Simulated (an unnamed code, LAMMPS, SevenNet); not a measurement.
# bcc V, surface energy (computed: mean of the (100), (110) and (111) faces)

Reference value: 2.6 J/m² (measured, 0 K, average face, approximate extrapolation to 0 K; as tabulated in Mehl and Papaconstantopoulos (1996), arXiv:mtrl-th/9602003).

Question: What do Lennard-Jones jacobson2022, SevenNet-l3i5, LDA, PBE, PBEsol give, and how far is each from the reference?

Answer: 
```json
[
 {"level (code)": "Lennard-Jones jacobson2022 (LAMMPS)", "value (J/m²)": "5.21", "difference (%)": "+100"},
 {"level (code)": "SevenNet-l3i5 (SevenNet)", "value (J/m²)": "2.60", "difference (%)": "0.0"},
 {"level (code)": "LDA (unnamed code)", "value (J/m²)": "2.92", "difference (%)": "+12.3"},
 {"level (code)": "PBE (unnamed code)", "value (J/m²)": "2.52", "difference (%)": "-3.1"},
 {"level (code)": "PBEsol (unnamed code)", "value (J/m²)": "2.81", "difference (%)": "+8.1"}
]
```

Leaving aside Lennard-Jones jacobson2022, a pair potential that was not fitted to surface energies: Nearest, and too close to rank with a margin of 6.7 % (twice that across the reference) picked here for doubts on the reference and the settings, and for temperature and zero-point motion: SevenNet-l3i5 (0.0 %), PBE (-3.1 %). LDA (+12.3 %) has the largest printed difference, but is too close to PBEsol (+8.1 %) to rank by that margin. Within 10 %: SevenNet-l3i5, PBE, PBEsol.

Computed faces are unreconstructed. Lennard-Jones jacobson2022: pair potentials favour close packing, so symmetry can be all that holds this lattice. Each level is taken at its own relaxed cell. The unnamed code's density-functional and Hartree–Fock values are scalar-relativistic unless marked +SOC, with PAW data made under PBE.

Empirical potentials (Lennard-Jones jacobson2022) are fitted to chosen data, here the metal's lattice constant and cohesive energy: what lay outside the fit, such as the surface energy, can be far off. Machine-learned potentials (SevenNet-l3i5) are trained on DFT data, which may include these solids.

Differences are worked out from the printed values.

The unnamed code is a quantum-chemistry and plane-wave program.
